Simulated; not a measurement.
# SiCO (triplet): PBE, r2SCAN, PBE0, B3LYP, CAM-B3LYP over vertical spin and charge gaps and displaced geometries, cc-pVDZ, part 2 of 3

Gaussian basis; cc-pVDZ, all electrons in the functionals. Earlier steps stand in the parts before.

**17. PBE0, charge 0, singlet**

Contents of in.yaml:

```yaml
crystal:
  periodic: [false, false, false]
  atoms:
    - {symbol: C, position_ang: [0.000000, 0.000000, 1.727200]}
    - {symbol: Si, position_ang: [0.000000, 0.000000, -0.108700]}
    - {symbol: O, position_ang: [0.000000, 0.000000, -1.618500]}
basis:
  gaussian: {orbitals: cc-pVDZ}
magnetization: {spin_polarized: true, initial_magnetization: 0}
hamiltonian: {xc: {name: PBE0}}
output: {orbitals: {seedname: orbitals}}
```

The run is started by

```sh
dft run in.yaml --threads 1 --pin off --events-out ev --progress --plain --max-ram 2393MiB
```

Standard output, cut to the lines that bear on the results:

```text
Functional definition: PBE0
  name "PBE0"
  cite "Adamo & Barone, J. Chem. Phys. 110, 6158 (1999) doi:10.1063/1.478522"
  cite "Perdew, Burke & Ernzerhof, Phys. Rev. Lett. 77, 3865 (1996) doi:10.1103/PhysRevLett.77.3865"
  parent pbe
[...]
447 factors; integrals over basis functions are off by at most 7.6e-4 eV
[...]
mean field -10948.79110757 eV, -402.3606518460 hartree, gradient 1.8e-5 eV, S^2 1.005654; 6 other end points of the search recorded, 0 dependent functions left out
reference -10948.79112482 eV, -402.3606524799 hartree; 14, 14 occupied and 32, 32 virtual orbitals, 447 factors
Total energy: -10948.79112482 eV, -402.3606524799 hartree
```

It took 6 s on 1 thread of Arm Neoverse V2, shared host.

From the report: ⟨S²⟩ of the determinant 1.006 (pure singlet: 0.00). The determinant is far from a pure spin state, so its energy mixes those of several spin states (harmless only where they are near-degenerate, as at dissociation).

From charge 0, triplet: +0.334 eV.

**18. PBE0, charge 0, quintet**

in.yaml: that of step 17 with these lines changed.

```diff
@@ -8,4 +8,4 @@
   gaussian: {orbitals: cc-pVDZ}
-magnetization: {spin_polarized: true, initial_magnetization: 0}
+magnetization: {spin_polarized: true, initial_magnetization: 4}
 hamiltonian: {xc: {name: PBE0}}
-output: {orbitals: {seedname: orbitals}}
+output: {forces: true, orbitals: {seedname: orbitals}}
```

Same command.

Standard output:

```text
Functional definition: PBE0
  name "PBE0"
  cite "Adamo & Barone, J. Chem. Phys. 110, 6158 (1999) doi:10.1063/1.478522"
  cite "Perdew, Burke & Ernzerhof, Phys. Rev. Lett. 77, 3865 (1996) doi:10.1103/PhysRevLett.77.3865"
  parent pbe
  parameter a = 0.25
  parameter kappa = 0.804
  parameter beta = 0.06672455060314922
  exchange = (1 - a)*pbe_x(kappa = kappa, mu = beta*pi^2/3) + a*exact_x
  correlation = pbe_c(beta = beta)
447 factors; integrals over basis functions are off by at most 7.6e-4 eV
mean field evaluation 1: about -10939.4506 eV, gradient 4.0e1 eV
mean field evaluation 2: about -10834.1990 eV, gradient 1.3e2 eV
mean field evaluation 4: about -10945.3476 eV, gradient 8.8e0 eV
mean field evaluation 8: about -10945.9839 eV, gradient 3.2e-1 eV
mean field evaluation 16: about -10945.9855 eV, gradient 3.7e-4 eV
mean field -10945.98546719 eV, -402.2575464639 hartree, gradient 7.0e-5 eV, S^2 6.004831; 1 other end points of the search recorded, 0 dependent functions left out
the calculation of the forces begins
reference -10945.98548493 eV, -402.2575471157 hartree; 16, 12 occupied and 30, 34 virtual orbitals, 447 factors
Total energy: -10945.98548493 eV, -402.2575471157 hartree
Atom 0 at     0.000000     0.000000     1.727200 Å, force    -0.000000     0.000000     1.432029 eV/Å
Atom 1 at     0.000000     0.000000    -0.108700 Å, force     0.000000    -0.000000     1.635405 eV/Å
Atom 2 at     0.000000     0.000000    -1.618500 Å, force    -0.000000     0.000000    -3.067435 eV/Å
Dipole moment:     0.000000     0.000000     0.608521 e Å
```

Wall time 1.6 s (1 thread of Arm Neoverse V2, shared host).

From the report: ⟨S²⟩ of the determinant 6.005 (pure quintet: 6.00).

From charge 0, triplet: +3.140 eV.

**19. PBE0, charge 1, doublet**

in.yaml: that of step 18 with these lines changed.

```diff
@@ -8,4 +8,5 @@
   gaussian: {orbitals: cc-pVDZ}
-magnetization: {spin_polarized: true, initial_magnetization: 4}
+total_charge: 1
+magnetization: {spin_polarized: true, initial_magnetization: 1}
 hamiltonian: {xc: {name: PBE0}}
-output: {forces: true, orbitals: {seedname: orbitals}}
+output: {orbitals: {seedname: orbitals}}
```

Launched as before.

Standard output, cut to the lines that bear on the results:

```text
Functional definition: PBE0
  name "PBE0"
  cite "Adamo & Barone, J. Chem. Phys. 110, 6158 (1999) doi:10.1063/1.478522"
  cite "Perdew, Burke & Ernzerhof, Phys. Rev. Lett. 77, 3865 (1996) doi:10.1103/PhysRevLett.77.3865"
  parent pbe
[...]
447 factors; integrals over basis functions are off by at most 7.6e-4 eV
[...]
mean field -10938.45071463 eV, -401.9806494145 hartree, gradient 2.5e-5 eV, S^2 1.252921; 5 other end points of the search recorded, 0 dependent functions left out
reference -10938.45073508 eV, -401.9806501660 hartree; 14, 13 occupied and 32, 33 virtual orbitals, 447 factors
Total energy: -10938.45073508 eV, -401.9806501660 hartree
```

Wall time 4 s (1 thread of Arm Neoverse V2, shared host).

From the report: ⟨S²⟩ of the determinant 1.253 (pure doublet: 0.75). The determinant is far from a pure spin state, so its energy mixes those of several spin states (harmless only where they are near-degenerate, as at dissociation).

From charge 0, triplet: +10.675 eV.

**20. PBE0, charge 1, quartet**

in.yaml: that of step 19 with these lines changed.

```diff
@@ -9,3 +9,3 @@
 total_charge: 1
-magnetization: {spin_polarized: true, initial_magnetization: 1}
+magnetization: {spin_polarized: true, initial_magnetization: 3}
 hamiltonian: {xc: {name: PBE0}}
```

Launched as before.

Standard output, cut to the lines that bear on the results:

```text
Functional definition: PBE0
  name "PBE0"
  cite "Adamo & Barone, J. Chem. Phys. 110, 6158 (1999) doi:10.1063/1.478522"
  cite "Perdew, Burke & Ernzerhof, Phys. Rev. Lett. 77, 3865 (1996) doi:10.1103/PhysRevLett.77.3865"
  parent pbe
[...]
447 factors; integrals over basis functions are off by at most 7.6e-4 eV
[...]
mean field -10938.60025763 eV, -401.9861450184 hartree, gradient 7.2e-5 eV, S^2 3.758966; 0 other end points of the search recorded, 0 dependent functions left out
reference -10938.60027824 eV, -401.9861457758 hartree; 15, 12 occupied and 31, 34 virtual orbitals, 447 factors
Total energy: -10938.60027824 eV, -401.9861457758 hartree
```

Run time: 1.4 s. Hardware: 1 thread of Arm Neoverse V2, shared host.

From the report: ⟨S²⟩ of the determinant 3.759 (pure quartet: 3.75).

From charge 0, triplet: +10.525 eV.

**21. PBE0, displaced geometry v1**

Contents of in.yaml:

```yaml
crystal:
  periodic: [false, false, false]
  atoms:
    - {symbol: C, position_ang: [-0.015433, -0.009008, 1.748840]}
    - {symbol: Si, position_ang: [-0.016266, -0.025151, -0.098213]}
    - {symbol: O, position_ang: [0.031698, 0.034159, -1.650627]}
basis:
  gaussian: {orbitals: cc-pVDZ}
magnetization: {spin_polarized: true, initial_magnetization: 2}
hamiltonian: {xc: {name: PBE0}}
output: {orbitals: {seedname: orbitals}}
```

The command is unchanged.

Standard output, cut to the lines that bear on the results:

```text
Functional definition: PBE0
  name "PBE0"
  cite "Adamo & Barone, J. Chem. Phys. 110, 6158 (1999) doi:10.1063/1.478522"
  cite "Perdew, Burke & Ernzerhof, Phys. Rev. Lett. 77, 3865 (1996) doi:10.1103/PhysRevLett.77.3865"
  parent pbe
[...]
447 factors; integrals over basis functions are off by at most 7.6e-4 eV
[...]
mean field -10949.14447883 eV, -402.3736380003 hartree, gradient 4.9e-5 eV, S^2 2.008073; 0 other end points of the search recorded, 0 dependent functions left out
reference -10949.14449616 eV, -402.3736386370 hartree; 15, 13 occupied and 31, 33 virtual orbitals, 447 factors
Total energy: -10949.14449616 eV, -402.3736386370 hartree
```

Wall time 1.5 s (1 thread of Arm Neoverse V2, shared host).

From the report: ⟨S²⟩ of the determinant 2.008 (pure triplet: 2.00).

From charge 0, triplet: -0.019 eV.

**22. PBE0, displaced geometry v2**

Contents of in.yaml:

```yaml
crystal:
  periodic: [false, false, false]
  atoms:
    - {symbol: C, position_ang: [0.084376, 0.005225, 1.722198]}
    - {symbol: Si, position_ang: [-0.080498, 0.013599, -0.102109]}
    - {symbol: O, position_ang: [-0.003878, -0.018825, -1.620089]}
basis:
  gaussian: {orbitals: cc-pVDZ}
magnetization: {spin_polarized: true, initial_magnetization: 2}
hamiltonian: {xc: {name: PBE0}}
output: {forces: true, orbitals: {seedname: orbitals}}
```

The command is unchanged.

Standard output:

```text
Functional definition: PBE0
  name "PBE0"
  cite "Adamo & Barone, J. Chem. Phys. 110, 6158 (1999) doi:10.1063/1.478522"
  cite "Perdew, Burke & Ernzerhof, Phys. Rev. Lett. 77, 3865 (1996) doi:10.1103/PhysRevLett.77.3865"
  parent pbe
  parameter a = 0.25
  parameter kappa = 0.804
  parameter beta = 0.06672455060314922
  exchange = (1 - a)*pbe_x(kappa = kappa, mu = beta*pi^2/3) + a*exact_x
  correlation = pbe_c(beta = beta)
447 factors; integrals over basis functions are off by at most 7.6e-4 eV
mean field evaluation 1: about -10942.3878 eV, gradient 4.0e1 eV
mean field evaluation 2: about -10860.2601 eV, gradient 1.3e2 eV
mean field evaluation 4: about -10947.6601 eV, gradient 1.4e1 eV
mean field evaluation 8: about -10949.1276 eV, gradient 7.2e-1 eV
mean field evaluation 16: about -10949.1309 eV, gradient 1.1e-3 eV
mean field -10949.13091730 eV, -402.3731396231 hartree, gradient 6.9e-5 eV, S^2 2.007389; 0 other end points of the search recorded, 0 dependent functions left out
the calculation of the forces begins
reference -10949.13093465 eV, -402.3731402608 hartree; 15, 13 occupied and 31, 33 virtual orbitals, 447 factors
Total energy: -10949.13093465 eV, -402.3731402608 hartree
Atom 0 at     0.084376     0.005225     1.722198 Å, force    -0.020007     0.008559     0.404036 eV/Å
Atom 1 at    -0.080498     0.013599    -0.102109 Å, force     0.033544     0.001943     0.673535 eV/Å
Atom 2 at    -0.003878    -0.018825    -1.620089 Å, force    -0.013537    -0.010502    -1.077571 eV/Å
Dipole moment:    -0.084147     0.016667     0.096476 e Å
```

Run time: 1.7 s. Hardware: 1 thread of Arm Neoverse V2, shared host.

From the report: ⟨S²⟩ of the determinant 2.007 (pure triplet: 2.00).

From charge 0, triplet: -0.005 eV.

**23. B3LYP, charge 0, triplet**

Contents of in.yaml:

```yaml
crystal:
  periodic: [false, false, false]
  atoms:
    - {symbol: C, position_ang: [0.000000, 0.000000, 1.727200]}
    - {symbol: Si, position_ang: [0.000000, 0.000000, -0.108700]}
    - {symbol: O, position_ang: [0.000000, 0.000000, -1.618500]}
basis:
  gaussian: {orbitals: cc-pVDZ}
magnetization: {spin_polarized: true, initial_magnetization: 2}
hamiltonian: {xc: {name: B3LYP}}
```

The command is unchanged.

Standard output, cut to the lines that bear on the results:

```text
Functional definition: B3LYP
  name "B3LYP"
  cite "Stephens, Devlin, Chabalowski & Frisch, J. Phys. Chem. 98, 11623 (1994) doi:10.1021/j100096a001"
  cite "Becke, Phys. Rev. A 38, 3098 (1988) doi:10.1103/PhysRevA.38.3098"
  cite "Lee, Yang & Parr, Phys. Rev. B 37, 785 (1988) doi:10.1103/PhysRevB.37.785"
  cite "Vosko, Wilk & Nusair, Can. J. Phys. 58, 1200 (1980) doi:10.1139/p80-159"
[...]
447 factors; integrals over basis functions are off by at most 7.6e-4 eV
[...]
mean field -10956.43451872 eV, -402.6415420248 hartree, gradient 2.6e-5 eV, S^2 2.006832; 0 other end points of the search recorded, 0 dependent functions left out
reference -10956.43467951 eV, -402.6415479338 hartree; 15, 13 occupied and 31, 33 virtual orbitals, 447 factors
Total energy: -10956.43467951 eV, -402.6415479338 hartree
```

Wall time 1.4 s (1 thread of Arm Neoverse V2, shared host).

From the report: ⟨S²⟩ of the determinant 2.007 (pure triplet: 2.00).

**24. B3LYP, charge 0, singlet**

in.yaml: that of step 23 with these lines changed.

```diff
@@ -8,3 +8,3 @@
   gaussian: {orbitals: cc-pVDZ}
-magnetization: {spin_polarized: true, initial_magnetization: 2}
+magnetization: {spin_polarized: true, initial_magnetization: 0}
 hamiltonian: {xc: {name: B3LYP}}
```

Launched as before.

Standard output, cut to the lines that bear on the results:

```text
Functional definition: B3LYP
  name "B3LYP"
  cite "Stephens, Devlin, Chabalowski & Frisch, J. Phys. Chem. 98, 11623 (1994) doi:10.1021/j100096a001"
  cite "Becke, Phys. Rev. A 38, 3098 (1988) doi:10.1103/PhysRevA.38.3098"
  cite "Lee, Yang & Parr, Phys. Rev. B 37, 785 (1988) doi:10.1103/PhysRevB.37.785"
  cite "Vosko, Wilk & Nusair, Can. J. Phys. 58, 1200 (1980) doi:10.1139/p80-159"
[...]
447 factors; integrals over basis functions are off by at most 7.6e-4 eV
[...]
mean field -10956.14247947 eV, -402.6308097804 hartree, gradient 9.4e-6 eV, S^2 1.004764; 6 other end points of the search recorded, 0 dependent functions left out
reference -10956.14264003 eV, -402.6308156808 hartree; 14, 14 occupied and 32, 32 virtual orbitals, 447 factors
Total energy: -10956.14264003 eV, -402.6308156808 hartree
```

It took 6 s on 1 thread of Arm Neoverse V2, shared host.

From the report: ⟨S²⟩ of the determinant 1.005 (pure singlet: 0.00). The determinant is far from a pure spin state, so its energy mixes those of several spin states (harmless only where they are near-degenerate, as at dissociation).

From charge 0, triplet: +0.292 eV.

**25. B3LYP, charge 0, quintet**

in.yaml: that of step 24 with these lines changed.

```diff
@@ -8,3 +8,3 @@
   gaussian: {orbitals: cc-pVDZ}
-magnetization: {spin_polarized: true, initial_magnetization: 0}
+magnetization: {spin_polarized: true, initial_magnetization: 4}
 hamiltonian: {xc: {name: B3LYP}}
```

Launched as before.

Standard output, cut to the lines that bear on the results:

```text
Functional definition: B3LYP
  name "B3LYP"
  cite "Stephens, Devlin, Chabalowski & Frisch, J. Phys. Chem. 98, 11623 (1994) doi:10.1021/j100096a001"
  cite "Becke, Phys. Rev. A 38, 3098 (1988) doi:10.1103/PhysRevA.38.3098"
  cite "Lee, Yang & Parr, Phys. Rev. B 37, 785 (1988) doi:10.1103/PhysRevB.37.785"
  cite "Vosko, Wilk & Nusair, Can. J. Phys. 58, 1200 (1980) doi:10.1139/p80-159"
[...]
447 factors; integrals over basis functions are off by at most 7.6e-4 eV
[...]
mean field -10953.10948962 eV, -402.5193494594 hartree, gradient 7.6e-5 eV, S^2 6.003529; 2 other end points of the search recorded, 0 dependent functions left out
reference -10953.10965085 eV, -402.5193553842 hartree; 16, 12 occupied and 30, 34 virtual orbitals, 447 factors
Total energy: -10953.10965085 eV, -402.5193553842 hartree
```

Run time: 1.5 s. Hardware: 1 thread of Arm Neoverse V2, shared host.

From the report: ⟨S²⟩ of the determinant 6.004 (pure quintet: 6.00).

From charge 0, triplet: +3.325 eV.

**26. B3LYP, charge 1, doublet**

in.yaml: that of step 25 with these lines changed.

```diff
@@ -8,3 +8,4 @@
   gaussian: {orbitals: cc-pVDZ}
-magnetization: {spin_polarized: true, initial_magnetization: 4}
+total_charge: 1
+magnetization: {spin_polarized: true, initial_magnetization: 1}
 hamiltonian: {xc: {name: B3LYP}}
```

Same command.

Standard output, cut to the lines that bear on the results:

```text
Functional definition: B3LYP
  name "B3LYP"
  cite "Stephens, Devlin, Chabalowski & Frisch, J. Phys. Chem. 98, 11623 (1994) doi:10.1021/j100096a001"
  cite "Becke, Phys. Rev. A 38, 3098 (1988) doi:10.1103/PhysRevA.38.3098"
  cite "Lee, Yang & Parr, Phys. Rev. B 37, 785 (1988) doi:10.1103/PhysRevB.37.785"
  cite "Vosko, Wilk & Nusair, Can. J. Phys. 58, 1200 (1980) doi:10.1139/p80-159"
[...]
447 factors; integrals over basis functions are off by at most 7.6e-4 eV
[...]
mean field -10945.83480830 eV, -402.2520098519 hartree, gradient 2.4e-5 eV, S^2 1.130748; 7 other end points of the search recorded, 0 dependent functions left out
reference -10945.83499265 eV, -402.2520166265 hartree; 14, 13 occupied and 32, 33 virtual orbitals, 447 factors
Total energy: -10945.83499265 eV, -402.2520166265 hartree
```

It took 3.9 s on 1 thread of Arm Neoverse V2, shared host.

From the report: ⟨S²⟩ of the determinant 1.131 (pure doublet: 0.75).

From charge 0, triplet: +10.600 eV.

**27. B3LYP, charge 1, quartet**

in.yaml: that of step 26 with these lines changed.

```diff
@@ -9,3 +9,3 @@
 total_charge: 1
-magnetization: {spin_polarized: true, initial_magnetization: 1}
+magnetization: {spin_polarized: true, initial_magnetization: 3}
 hamiltonian: {xc: {name: B3LYP}}
```

Same command.

Standard output, cut to the lines that bear on the results:

```text
Functional definition: B3LYP
  name "B3LYP"
  cite "Stephens, Devlin, Chabalowski & Frisch, J. Phys. Chem. 98, 11623 (1994) doi:10.1021/j100096a001"
  cite "Becke, Phys. Rev. A 38, 3098 (1988) doi:10.1103/PhysRevA.38.3098"
  cite "Lee, Yang & Parr, Phys. Rev. B 37, 785 (1988) doi:10.1103/PhysRevB.37.785"
  cite "Vosko, Wilk & Nusair, Can. J. Phys. 58, 1200 (1980) doi:10.1139/p80-159"
[...]
447 factors; integrals over basis functions are off by at most 7.6e-4 eV
[...]
mean field -10945.75035812 eV, -402.2489063647 hartree, gradient 7.8e-5 eV, S^2 3.760431; 0 other end points of the search recorded, 0 dependent functions left out
reference -10945.75053979 eV, -402.2489130412 hartree; 15, 12 occupied and 31, 34 virtual orbitals, 447 factors
Total energy: -10945.75053979 eV, -402.2489130412 hartree
```

Wall time 1.4 s (1 thread of Arm Neoverse V2, shared host).

From the report: ⟨S²⟩ of the determinant 3.760 (pure quartet: 3.75).

From charge 0, triplet: +10.684 eV.

**28. B3LYP, displaced geometry v1**

Contents of in.yaml:

```yaml
crystal:
  periodic: [false, false, false]
  atoms:
    - {symbol: C, position_ang: [-0.015433, -0.009008, 1.748840]}
    - {symbol: Si, position_ang: [-0.016266, -0.025151, -0.098213]}
    - {symbol: O, position_ang: [0.031698, 0.034159, -1.650627]}
basis:
  gaussian: {orbitals: cc-pVDZ}
magnetization: {spin_polarized: true, initial_magnetization: 2}
hamiltonian: {xc: {name: B3LYP}}
```

Same command.

Standard output, cut to the lines that bear on the results:

```text
Functional definition: B3LYP
  name "B3LYP"
  cite "Stephens, Devlin, Chabalowski & Frisch, J. Phys. Chem. 98, 11623 (1994) doi:10.1021/j100096a001"
  cite "Becke, Phys. Rev. A 38, 3098 (1988) doi:10.1103/PhysRevA.38.3098"
  cite "Lee, Yang & Parr, Phys. Rev. B 37, 785 (1988) doi:10.1103/PhysRevB.37.785"
  cite "Vosko, Wilk & Nusair, Can. J. Phys. 58, 1200 (1980) doi:10.1139/p80-159"
[...]
447 factors; integrals over basis functions are off by at most 7.6e-4 eV
[...]
mean field -10956.46758310 eV, -402.6427571186 hartree, gradient 5.0e-5 eV, S^2 2.008045; 0 other end points of the search recorded, 0 dependent functions left out
reference -10956.46774503 eV, -402.6427630693 hartree; 15, 13 occupied and 31, 33 virtual orbitals, 447 factors
Total energy: -10956.46774503 eV, -402.6427630693 hartree
```

Wall time 1.3 s (1 thread of Arm Neoverse V2, shared host).

From the report: ⟨S²⟩ of the determinant 2.008 (pure triplet: 2.00).

From charge 0, triplet: -0.033 eV.

**29. B3LYP, displaced geometry v2**

Contents of in.yaml:

```yaml
crystal:
  periodic: [false, false, false]
  atoms:
    - {symbol: C, position_ang: [0.084376, 0.005225, 1.722198]}
    - {symbol: Si, position_ang: [-0.080498, 0.013599, -0.102109]}
    - {symbol: O, position_ang: [-0.003878, -0.018825, -1.620089]}
basis:
  gaussian: {orbitals: cc-pVDZ}
magnetization: {spin_polarized: true, initial_magnetization: 2}
hamiltonian: {xc: {name: B3LYP}}
```

The command is unchanged.

Standard output, cut to the lines that bear on the results:

```text
Functional definition: B3LYP
  name "B3LYP"
  cite "Stephens, Devlin, Chabalowski & Frisch, J. Phys. Chem. 98, 11623 (1994) doi:10.1021/j100096a001"
  cite "Becke, Phys. Rev. A 38, 3098 (1988) doi:10.1103/PhysRevA.38.3098"
  cite "Lee, Yang & Parr, Phys. Rev. B 37, 785 (1988) doi:10.1103/PhysRevB.37.785"
  cite "Vosko, Wilk & Nusair, Can. J. Phys. 58, 1200 (1980) doi:10.1139/p80-159"
[...]
447 factors; integrals over basis functions are off by at most 7.6e-4 eV
[...]
mean field -10956.44317682 eV, -402.6418602041 hartree, gradient 5.8e-5 eV, S^2 2.007265; 0 other end points of the search recorded, 0 dependent functions left out
reference -10956.44333944 eV, -402.6418661804 hartree; 15, 13 occupied and 31, 33 virtual orbitals, 447 factors
Total energy: -10956.44333944 eV, -402.6418661804 hartree
```

It took 1.4 s on 1 thread of Arm Neoverse V2, shared host.

From the report: ⟨S²⟩ of the determinant 2.007 (pure triplet: 2.00).

From charge 0, triplet: -0.009 eV.

**30. CAM-B3LYP, charge 0, triplet**

Contents of in.yaml:

```yaml
crystal:
  periodic: [false, false, false]
  atoms:
    - {symbol: C, position_ang: [0.000000, 0.000000, 1.727200]}
    - {symbol: Si, position_ang: [0.000000, 0.000000, -0.108700]}
    - {symbol: O, position_ang: [0.000000, 0.000000, -1.618500]}
basis:
  gaussian: {orbitals: cc-pVDZ}
magnetization: {spin_polarized: true, initial_magnetization: 2}
hamiltonian: {xc: {name: CAM-B3LYP}}
```

The command is unchanged.

Standard output, cut to the lines that bear on the results:

```text
Functional definition: CAM-B3LYP
  name "CAM-B3LYP"
  cite "Yanai, Tew & Handy, Chem. Phys. Lett. 393, 51 (2004) doi:10.1016/j.cplett.2004.06.011"
  cite "Iikura, Tsuneda, Yanai & Hirao, J. Chem. Phys. 115, 3540 (2001) doi:10.1063/1.1383587"
  cite "Becke, Phys. Rev. A 38, 3098 (1988) doi:10.1103/PhysRevA.38.3098"
  cite "Lee, Yang & Parr, Phys. Rev. B 37, 785 (1988) doi:10.1103/PhysRevB.37.785"
[...]
447 factors; integrals over basis functions are off by at most 7.6e-4 eV
141 factors; integrals over basis functions are off by at most 1.7e-5 eV
[...]
mean field -10954.61416226 eV, -402.5746451589 hartree, gradient 3.8e-5 eV, S^2 2.008043; 0 other end points of the search recorded, 0 dependent functions left out
reference -10954.61424087 eV, -402.5746480478 hartree; 15, 13 occupied and 31, 33 virtual orbitals, 447 factors
Total energy: -10954.61424087 eV, -402.5746480478 hartree
```

Wall time 1.6 s (1 thread of Arm Neoverse V2, shared host).

From the report: ⟨S²⟩ of the determinant 2.008 (pure triplet: 2.00).

[end of part 2 of 3]
